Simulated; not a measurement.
# AlNH (quartet): the correlation ladder at distance N2–H3 = 1.121 Å, 6-31G

How much of the correlation energy of AlNH (quartet) does each wave-function method recover here?

Program: an electronic-structure code, Gaussian basis. Level of theory: 6-31G, core rule «outside noble gas», up to 6 orbitals frozen. These are calculated values, not measurements.

To be run: UHF; CCSD(T) on ROHF; CCSD(T) on UHF; BCCD(T) on ROHF; CISD; CCSDT(Q) on ROHF; CCSDT(Q) on UHF; CCSDTQ on ROHF; CASSCF and MRCISD+Q, 5 electrons in 5 orbitals; CASSCF and NEVPT2, 5 electrons in 5 orbitals; CASSCF and MRCISD+Q, 9 electrons in 9 orbitals; CASSCF and MRCISD+Q(relaxed), 9 electrons in 9 orbitals; CASSCF and NEVPT2, 9 electrons in 9 orbitals; Full CI.

20 further runs of the same task are left out: 6 for a known fault of the program, 12 that didn't finish, 2 set aside as unsound or not needed.

### Step 1. What is computed

The geometry derives from a PBE0/def2-TZVP stationary point (not a proven minimum). One bond is set to the value named and the two fragments are kept rigid.

3 atoms, charge 0, spin multiplicity 4.

Atoms are counted from 1 here; the program's logs count them from 0.

Bond lengths: Al1–N2 1.909 Å, N2–H3 1.121 Å. Angles: Al1–N2–H3 108.4°.

In the tables R marks a restricted open-shell determinant and U an unrestricted one; 'pair' is the active space of 5 electrons in 5 orbitals; 'valence' is the active space of 9 electrons in 9 orbitals; energies count from the table's Hartree-Fock row.

### Step 2. UHF

in.yaml

```yaml
crystal:
  periodic: [false, false, false]
  atoms:
    - {symbol: Al, position_ang: [0.000000, -0.029844, 0.690813]}
    - {symbol: N, position_ang: [0.000000, 0.122917, -1.212036]}
    - {symbol: H, position_ang: [0.000000, -0.909208, -1.649482]}
basis:
  gaussian: {orbitals: 6-31G}
magnetization: {spin_polarized: true, initial_magnetization: 3}
hamiltonian: {xc: hf}
output: {orbitals: {seedname: orbitals}}
```

Started as:

```bash
$ dft run in.yaml --threads 1 --pin off --events-out ev --progress --plain --max-ram 2393MiB
```

What it wrote:

```text
Functional definition: HF
  name "HF"
  cite "Fock, Z. Phys. 61, 126 (1930) doi:10.1007/BF01340294"
  parent pbe
  exchange = exact_x
  correlation = 0
302 factors; integrals over basis functions are off by at most 2.6e-4 eV
mean field evaluation 1: about -8074.8307 eV, gradient 8.3e0 eV
mean field evaluation 2: about -8074.8338 eV, gradient 8.3e0 eV
mean field evaluation 4: about -8075.5459 eV, gradient 1.7e0 eV
mean field evaluation 8: about -8075.6546 eV, gradient 1.6e-1 eV
mean field evaluation 16: about -8075.6555 eV, gradient 4.0e-6 eV
mean field evaluation 32: about -8075.6468 eV, gradient 4.0e-2 eV
mean field evaluation 64: about -8075.6554 eV, gradient 3.0e-3 eV
mean field evaluation 96: about -8074.1815 eV, gradient 9.7e-1 eV
mean field evaluation 128: about -8075.6140 eV, gradient 1.2e-5 eV
mean field evaluation 160: about -8075.6555 eV, gradient 7.1e-6 eV
mean field -8075.65554637 eV, -296.7748674533 hartree, gradient 3.8e-6 eV, S^2 3.783097; 4 other end points of the search recorded, 0 dependent functions left out
reference -8075.65554637 eV, -296.7748674533 hartree; 12, 9 occupied and 12, 15 virtual orbitals, 302 factors
Total energy: -8075.65554637 eV, -296.7748674533 hartree
```

Wall time 0.27 s (1 thread of Arm Neoverse V2, shared host).

From the report: ⟨S²⟩ of the determinant 3.783 (pure quartet: 3.75).

### Step 3. CCSD(T) on ROHF

Changes to in.yaml since step 2:

```diff
@@ -8,4 +8,3 @@
   gaussian: {orbitals: 6-31G}
-magnetization: {spin_polarized: true, initial_magnetization: 3}
-hamiltonian: {xc: hf}
-output: {orbitals: {seedname: orbitals}}
+magnetization: {spin_polarized: false, initial_magnetization: 3}
+correlation: {method: ccsd_t, electrons: outside_noble_gas}
```

Same command.

What it wrote (excerpt; [...] marks lines left out):

```text
Functional definition: HF
  name "HF"
  cite "Fock, Z. Phys. 61, 126 (1930) doi:10.1007/BF01340294"
  parent pbe
[...]
302 factors; integrals over basis functions are off by at most 2.6e-4 eV
[...]
mean field -8075.51248332 eV, -296.7696099831 hartree, gradient 2.1e-6 eV, S^2 3.750000; 18 other end points of the search recorded, 0 dependent functions left out
[...]
determinant -8075.51248332 eV, -296.7696099831 hartree, with singles and doubles -8078.86158410 eV, -296.8926871666 hartree
determinant -8075.45451545 eV, -296.7674797033 hartree, with singles and doubles -8078.78640510 eV, -296.8899243893 hartree
determinant -8074.61342391 eV, -296.7365701593 hartree, with singles and doubles -8077.88813825 eV, -296.8569136914 hartree
determinant -8074.09917094 eV, -296.7176717110 hartree, with singles and doubles -8077.21803522 eV, -296.8322878592 hartree
[...]
determinant -8072.65096471 eV, -296.6644511138 hartree, with singles and doubles -8076.35099066 eV, -296.8004245596 hartree
determinant -8072.45565285 eV, -296.6572735351 hartree, with singles and doubles -8076.21112320 eV, -296.7952845252 hartree
determinant -8075.51248332 eV, -296.7696099831 hartree, with singles and doubles -8078.86605558 eV, -296.8928514906 hartree
determinant -8075.45451545 eV, -296.7674797033 hartree, with singles and doubles -8078.79288802 eV, -296.8901626322 hartree
6 core orbitals not correlated: weight in the atoms' cores, before any rotation towards them, 1.000 or more for the frozen orbitals, at most 0.000 for the correlated occupied ones
reference -8075.51248332 eV, -296.7696099831 hartree; 6, 3 occupied and 12, 15 virtual orbitals, 302 factors
second order -2.80429903 eV of doubles, -0.04721125 eV of singles
cycle   1  -3.35357109 eV  change    1.2e-6 eV  update   1.9e-6
perturbative correction -0.08576490 eV, -0.0031518018 hartree
Total energy: -8078.95181931 eV, -296.8960032492 hartree
```

Run time: 1.4 s. Hardware: 1 thread of Arm Neoverse V2, shared host.

From the report: correlation -3.4393 eV; T1 0.046; largest double amplitude 0.05.

### Step 4. CCSD(T) on UHF

Changes to in.yaml since step 3:

```diff
@@ -8,3 +8,3 @@
   gaussian: {orbitals: 6-31G}
-magnetization: {spin_polarized: false, initial_magnetization: 3}
+magnetization: {spin_polarized: true, initial_magnetization: 3}
 correlation: {method: ccsd_t, electrons: outside_noble_gas}
```

Launched as before.

What it wrote (excerpt; [...] marks lines left out):

```text
Functional definition: HF
  name "HF"
  cite "Fock, Z. Phys. 61, 126 (1930) doi:10.1007/BF01340294"
  parent pbe
[...]
302 factors; integrals over basis functions are off by at most 2.6e-4 eV
[...]
mean field -8075.65554637 eV, -296.7748674533 hartree, gradient 1.5e-6 eV, S^2 3.783096; 19 other end points of the search recorded, 0 dependent functions left out
determinant -8075.65554637 eV, -296.7748674533 hartree, with singles and doubles -8078.87664840 eV, -296.8932407693 hartree
determinant -8075.61403008 eV, -296.7733417577 hartree, with singles and doubles -8078.79997962 eV, -296.8904232437 hartree
determinant -8074.65112249 eV, -296.7379555562 hartree, with singles and doubles -8077.88981271 eV, -296.8569752268 hartree
determinant -8074.18084492 eV, -296.7206731744 hartree, with singles and doubles -8077.21982978 eV, -296.8323538080 hartree
[...]
determinant -8072.91601464 eV, -296.6741915191 hartree, with singles and doubles -8076.30428920 eV, -296.7987083124 hartree
determinant -8072.82054161 eV, -296.6706829500 hartree, with singles and doubles -8076.31441855 eV, -296.7990805592 hartree
determinant -8075.65554637 eV, -296.7748674533 hartree, with singles and doubles -8078.87753627 eV, -296.8932733980 hartree
determinant -8075.61403008 eV, -296.7733417577 hartree, with singles and doubles -8078.80547459 eV, -296.8906251800 hartree
6 core orbitals not correlated: weight in the atoms' cores, before any rotation towards them, 1.000 or more for the frozen orbitals, at most 0.000 for the correlated occupied ones
reference -8075.65554637 eV, -296.7748674533 hartree; 6, 3 occupied and 12, 15 virtual orbitals, 302 factors
second order -2.71045750 eV of doubles, -0.00000000 eV of singles
cycle   1  -3.22199047 eV  change   -5.8e-7 eV  update   2.7e-6
perturbative correction -0.07475480 eV, -0.0027471883 hartree
Total energy: -8078.95229165 eV, -296.8960206075 hartree
```

It took 1.5 s on 1 thread of Arm Neoverse V2, shared host.

From the report: ⟨S²⟩ of the determinant 3.783 (pure quartet: 3.75); correlation -3.2967 eV; T1 0.027; largest double amplitude 0.06.

### Step 5. BCCD(T) on ROHF

Changes to in.yaml since step 4:

```diff
@@ -8,3 +8,3 @@
   gaussian: {orbitals: 6-31G}
-magnetization: {spin_polarized: true, initial_magnetization: 3}
-correlation: {method: ccsd_t, electrons: outside_noble_gas}
+magnetization: {spin_polarized: false, initial_magnetization: 3}
+correlation: {method: bccd_t, electrons: outside_noble_gas}
```

Launched as before.

What it wrote (excerpt; [...] marks lines left out):

```text
Functional definition: HF
  name "HF"
  cite "Fock, Z. Phys. 61, 126 (1930) doi:10.1007/BF01340294"
  parent pbe
[...]
302 factors; integrals over basis functions are off by at most 2.6e-4 eV
[...]
mean field -8075.51248332 eV, -296.7696099831 hartree, gradient 2.1e-6 eV, S^2 3.750000; 18 other end points of the search recorded, 0 dependent functions left out
[...]
determinant -8075.51248332 eV, -296.7696099831 hartree, with singles and doubles -8078.86158410 eV, -296.8926871666 hartree
determinant -8075.45451545 eV, -296.7674797033 hartree, with singles and doubles -8078.78640510 eV, -296.8899243893 hartree
determinant -8074.61342391 eV, -296.7365701593 hartree, with singles and doubles -8077.88813825 eV, -296.8569136914 hartree
determinant -8074.09917094 eV, -296.7176717110 hartree, with singles and doubles -8077.21803522 eV, -296.8322878592 hartree
[...]
determinant -8072.45565285 eV, -296.6572735351 hartree, with singles and doubles -8076.21112320 eV, -296.7952845252 hartree
determinant -8075.51248332 eV, -296.7696099831 hartree, with singles and doubles -8078.86605558 eV, -296.8928514906 hartree
determinant -8075.45451545 eV, -296.7674797033 hartree, with singles and doubles -8078.79288802 eV, -296.8901626322 hartree
6 core orbitals not correlated: weight in the atoms' cores, before any rotation towards them, 1.000 or more for the frozen orbitals, at most 0.000 for the correlated occupied ones
reference -8075.51248332 eV, -296.7696099831 hartree; 6, 3 occupied and 12, 15 virtual orbitals, 302 factors
second order -2.80429903 eV of doubles, -0.04721125 eV of singles
cycle   1  -3.34772990 eV  change    5.8e-3 eV  update   2.2e-2
[...]
cycle  12  -3.34598678 eV  change    3.0e-6 eV  update   7.6e-6
perturbative correction -0.08966982 eV, -0.0032953051 hartree
Total energy: -8078.94813993 eV, -296.8958680345 hartree
```

It took 1.6 s on 1 thread of Arm Neoverse V2, shared host.

From the report: correlation -3.4357 eV; largest double amplitude 0.05.

### Step 6. CISD

Changes to in.yaml since step 5:

```diff
@@ -9,2 +9,2 @@
 magnetization: {spin_polarized: false, initial_magnetization: 3}
-correlation: {method: bccd_t, electrons: outside_noble_gas}
+correlation: {active_space: {ras: {orbitals: [3, 3, 12], electrons: 9, max_holes: 2, max_particles: 2}, fixed_orbitals: true}}
```

Same command.

What it wrote:

```text
Functional definition: HF
  name "HF"
  cite "Fock, Z. Phys. 61, 126 (1930) doi:10.1007/BF01340294"
  parent pbe
  exchange = exact_x
  correlation = 0
302 factors; integrals over basis functions are off by at most 2.6e-4 eV
mean field evaluation 1: about -8074.6716 eV, gradient 1.1e1 eV
mean field evaluation 2: about -8074.6738 eV, gradient 1.1e1 eV
mean field evaluation 4: about -8075.3651 eV, gradient 3.5e0 eV
mean field evaluation 8: about -8075.5149 eV, gradient 1.2e-1 eV
mean field evaluation 16: about -8074.9268 eV, gradient 4.5e0 eV
mean field evaluation 32: about -8074.6134 eV, gradient 4.0e-6 eV
mean field evaluation 64: about -8075.5123 eV, gradient 1.4e-2 eV
mean field evaluation 96: about -8075.4530 eV, gradient 3.4e-1 eV
mean field evaluation 128: about -8075.4999 eV, gradient 4.0e-1 eV
mean field -8075.51248332 eV, -296.7696099831 hartree, gradient 2.1e-6 eV, S^2 3.750000; 14 other end points of the search recorded, 0 dependent functions left out
reference -8075.51248332 eV, -296.7696099831 hartree; 12, 9 occupied and 12, 15 virtual orbitals, 302 factors
state -8078.71165559 eV, -296.8871773955 hartree
Total energy: -8078.71165559 eV, -296.8871773955 hartree
```

It took 0.72 s on 1 thread of Arm Neoverse V2, shared host.

From the report: 9,322 determinants.

### Step 7. CCSDT(Q) on ROHF

Changes to in.yaml since step 6:

```diff
@@ -9,2 +9,2 @@
 magnetization: {spin_polarized: false, initial_magnetization: 3}
-correlation: {active_space: {ras: {orbitals: [3, 3, 12], electrons: 9, max_holes: 2, max_particles: 2}, fixed_orbitals: true}}
+correlation: {method: ccsdt_q, electrons: outside_noble_gas}
```

Launched as before.

What it wrote (excerpt; [...] marks lines left out):

```text
Functional definition: HF
  name "HF"
  cite "Fock, Z. Phys. 61, 126 (1930) doi:10.1007/BF01340294"
  parent pbe
[...]
515 factors; integrals over basis functions are off by at most 1.1e-7 eV
[...]
mean field -8075.51261135 eV, -296.7696146882 hartree, gradient 2.2e-6 eV, S^2 3.750000; 18 other end points of the search recorded, 0 dependent functions left out
[...]
determinant -8075.51261135 eV, -296.7696146882 hartree, with singles and doubles -8078.86170753 eV, -296.8926917024 hartree
determinant -8075.45465270 eV, -296.7674847469 hartree, with singles and doubles -8078.78653768 eV, -296.8899292616 hartree
determinant -8074.61356301 eV, -296.7365752709 hartree, with singles and doubles -8077.88827508 eV, -296.8569187197 hartree
determinant -8074.09932865 eV, -296.7176775067 hartree, with singles and doubles -8077.21819264 eV, -296.8322936446 hartree
[...]
determinant -8072.45579694 eV, -296.6572788304 hartree, with singles and doubles -8076.21127985 eV, -296.7952902818 hartree
determinant -8075.51261135 eV, -296.7696146882 hartree, with singles and doubles -8078.86617910 eV, -296.8928560297 hartree
determinant -8075.45465270 eV, -296.7674847469 hartree, with singles and doubles -8078.79302071 eV, -296.8901675085 hartree
6 core orbitals not correlated: weight in the atoms' cores, before any rotation towards them, 1.000 or more for the frozen orbitals, at most 0.000 for the correlated occupied ones
reference -8075.51261135 eV, -296.7696146882 hartree; 6, 3 occupied and 12, 15 virtual orbitals, 515 factors
second order -2.80431539 eV of doubles, -0.04720946 eV of singles
cycle   1  -3.06819038 eV  change   -2.1e-1 eV  update   8.0e-2
[...]
cycle  25  -3.45552813 eV  change    5.5e-7 eV  update   1.0e-6
perturbative correction -0.01031373 eV, -0.0003790225 hartree
Total energy: -8078.97845321 eV, -296.8969820272 hartree
```

It took 3.7 s on 1 thread of Arm Neoverse V2, shared host.

From the report: correlation -3.4658 eV; T1 0.048; largest double amplitude 0.06.

### Step 8. CCSDT(Q) on UHF

Changes to in.yaml since step 7:

```diff
@@ -8,3 +8,3 @@
   gaussian: {orbitals: 6-31G}
-magnetization: {spin_polarized: false, initial_magnetization: 3}
+magnetization: {spin_polarized: true, initial_magnetization: 3}
 correlation: {method: ccsdt_q, electrons: outside_noble_gas}
```

Same command.

What it wrote (excerpt; [...] marks lines left out):

```text
Functional definition: HF
  name "HF"
  cite "Fock, Z. Phys. 61, 126 (1930) doi:10.1007/BF01340294"
  parent pbe
[...]
515 factors; integrals over basis functions are off by at most 1.1e-7 eV
[...]
mean field -8075.65566767 eV, -296.7748719108 hartree, gradient 1.7e-6 eV, S^2 3.783095; 19 other end points of the search recorded, 0 dependent functions left out
determinant -8075.65566767 eV, -296.7748719108 hartree, with singles and doubles -8078.87677109 eV, -296.8932452781 hartree
determinant -8075.61415938 eV, -296.7733465095 hartree, with singles and doubles -8078.80011208 eV, -296.8904281116 hartree
determinant -8074.65126071 eV, -296.7379606359 hartree, with singles and doubles -8077.88994931 eV, -296.8569802467 hartree
determinant -8074.18100036 eV, -296.7206788869 hartree, with singles and doubles -8077.21998693 eV, -296.8323595834 hartree
[...]
determinant -8072.82067592 eV, -296.6706878858 hartree, with singles and doubles -8076.31456087 eV, -296.7990857892 hartree
determinant -8075.65566767 eV, -296.7748719108 hartree, with singles and doubles -8078.87765919 eV, -296.8932779154 hartree
determinant -8075.61415938 eV, -296.7733465095 hartree, with singles and doubles -8078.80560735 eV, -296.8906300592 hartree
6 core orbitals not correlated: weight in the atoms' cores, before any rotation towards them, 1.000 or more for the frozen orbitals, at most 0.000 for the correlated occupied ones
reference -8075.65566767 eV, -296.7748719108 hartree; 6, 3 occupied and 12, 15 virtual orbitals, 515 factors
second order -2.71047932 eV of doubles, -0.00000000 eV of singles
cycle   1  -2.95854178 eV  change   -2.5e-1 eV  update   7.3e-2
[...]
cycle  24  -3.31361412 eV  change    5.8e-7 eV  update   7.5e-7
perturbative correction -0.01095073 eV, -0.0004024319 hartree
Total energy: -8078.98023252 eV, -296.8970474155 hartree
```

It took 3.3 s on 1 thread of Arm Neoverse V2, shared host.

From the report: ⟨S²⟩ of the determinant 3.783 (pure quartet: 3.75); correlation -3.3246 eV; T1 0.028; largest double amplitude 0.06.

### Step 9. CCSDTQ on ROHF

Changes to in.yaml since step 8:

```diff
@@ -8,3 +8,3 @@
   gaussian: {orbitals: 6-31G}
-magnetization: {spin_polarized: true, initial_magnetization: 3}
-correlation: {method: ccsdt_q, electrons: outside_noble_gas}
+magnetization: {spin_polarized: false, initial_magnetization: 3}
+correlation: {method: ccsdtq, electrons: outside_noble_gas}
```

Launched as before.

What it wrote (excerpt; [...] marks lines left out):

```text
Functional definition: HF
  name "HF"
  cite "Fock, Z. Phys. 61, 126 (1930) doi:10.1007/BF01340294"
  parent pbe
[...]
515 factors; integrals over basis functions are off by at most 1.1e-7 eV
[...]
mean field -8075.51261135 eV, -296.7696146882 hartree, gradient 2.2e-6 eV, S^2 3.750000; 18 other end points of the search recorded, 0 dependent functions left out
[...]
determinant -8075.51261135 eV, -296.7696146882 hartree, with singles and doubles -8078.86170753 eV, -296.8926917024 hartree
determinant -8075.45465270 eV, -296.7674847469 hartree, with singles and doubles -8078.78653768 eV, -296.8899292616 hartree
determinant -8074.61356301 eV, -296.7365752709 hartree, with singles and doubles -8077.88827508 eV, -296.8569187197 hartree
determinant -8074.09932865 eV, -296.7176775067 hartree, with singles and doubles -8077.21819264 eV, -296.8322936446 hartree
[...]
determinant -8072.65110106 eV, -296.6644561244 hartree, with singles and doubles -8076.35111603 eV, -296.8004291666 hartree
determinant -8072.45579694 eV, -296.6572788304 hartree, with singles and doubles -8076.21127985 eV, -296.7952902818 hartree
determinant -8075.51261135 eV, -296.7696146882 hartree, with singles and doubles -8078.86617910 eV, -296.8928560297 hartree
determinant -8075.45465270 eV, -296.7674847469 hartree, with singles and doubles -8078.79302071 eV, -296.8901675085 hartree
6 core orbitals not correlated: weight in the atoms' cores, before any rotation towards them, 1.000 or more for the frozen orbitals, at most 0.000 for the correlated occupied ones
reference -8075.51261135 eV, -296.7696146882 hartree; 6, 3 occupied and 12, 15 virtual orbitals, 515 factors
second order -2.80431539 eV of doubles, -0.04720946 eV of singles
cycle   1  -3.06819038 eV  change   -2.1e-1 eV  update   8.0e-2
[...]
cycle  29  -3.46577476 eV  change    2.2e-7 eV  update   8.8e-7
Total energy: -8078.97838611 eV, -296.8969795614 hartree
```

Wall time 31 s (1 thread of Arm Neoverse V2, shared host).

From the report: correlation -3.4658 eV; T1 0.048; largest double amplitude 0.06.

### Step 10. CASSCF and MRCISD+Q, 5 electrons in 5 orbitals

Changes to in.yaml since step 9:

```diff
@@ -9,2 +9,2 @@
 magnetization: {spin_polarized: false, initial_magnetization: 3}
-correlation: {method: ccsdtq, electrons: outside_noble_gas}
+correlation: {method: fic_mrcisd_q, electrons: outside_noble_gas, active_space: {window: {electrons: 5, orbitals: 5}}}
```

The command is unchanged.

What it wrote (excerpt; [...] marks lines left out):

```text
Functional definition: HF
  name "HF"
  cite "Fock, Z. Phys. 61, 126 (1930) doi:10.1007/BF01340294"
  parent pbe
[...]
302 factors; integrals over basis functions are off by at most 2.6e-4 eV
[...]
mean field -8075.51248332 eV, -296.7696099831 hartree, gradient 2.1e-6 eV, S^2 3.750000; 14 other end points of the search recorded, 0 dependent functions left out
reference -8075.51248332 eV, -296.7696099831 hartree; 12, 9 occupied and 12, 15 virtual orbitals, 302 factors
state -8076.18352600 eV, -296.7942703467 hartree
contracted CI cycle   1: correlation 0.00000000 eV, 0.0000000000 hartree, residual 1.26e1 eV
contracted CI cycle   2: correlation -2.35626892 eV, -0.0865912858 hartree, residual 2.71e0 eV
contracted CI cycle   3: correlation -2.53155442 eV, -0.0930329088 hartree, residual 1.05e0 eV
contracted CI cycle   4: correlation -2.56333103 eV, -0.0942006779 hartree, residual 4.62e-1 eV
contracted CI cycle   5: correlation -2.57078230 eV, -0.0944745071 hartree, residual 2.62e-1 eV
contracted CI cycle   6: correlation -2.57280742 eV, -0.0945489287 hartree, residual 1.17e-1 eV
contracted CI cycle   7: correlation -2.57319063 eV, -0.0945630117 hartree, residual 5.07e-2 eV
contracted CI cycle   8: correlation -2.57325604 eV, -0.0945654154 hartree, residual 2.09e-2 eV
contracted CI cycle   9: correlation -2.57326769 eV, -0.0945658433 hartree, residual 9.69e-3 eV
contracted CI cycle  10: correlation -2.57327003 eV, -0.0945659295 hartree, residual 3.96e-3 eV
contracted CI cycle  11: correlation -2.57327040 eV, -0.0945659429 hartree, residual 1.58e-3 eV
contracted CI cycle  12: correlation -2.57327046 eV, -0.0945659452 hartree, residual 6.87e-4 eV
state -8076.18352600 eV, -296.7942703467 hartree; corrected -8078.94653562 eV, -296.8958090773 hartree
Total energy: -8078.94653562 eV, -296.8958090773 hartree
```

Run time: 1.2 s. Hardware: 1 thread of Arm Neoverse V2, shared host.

From the report: 17 determinants; active occupations 1.97, 1.00, 1.00, 1.00, 0.03.

(Part 1 of 2 ends here.)
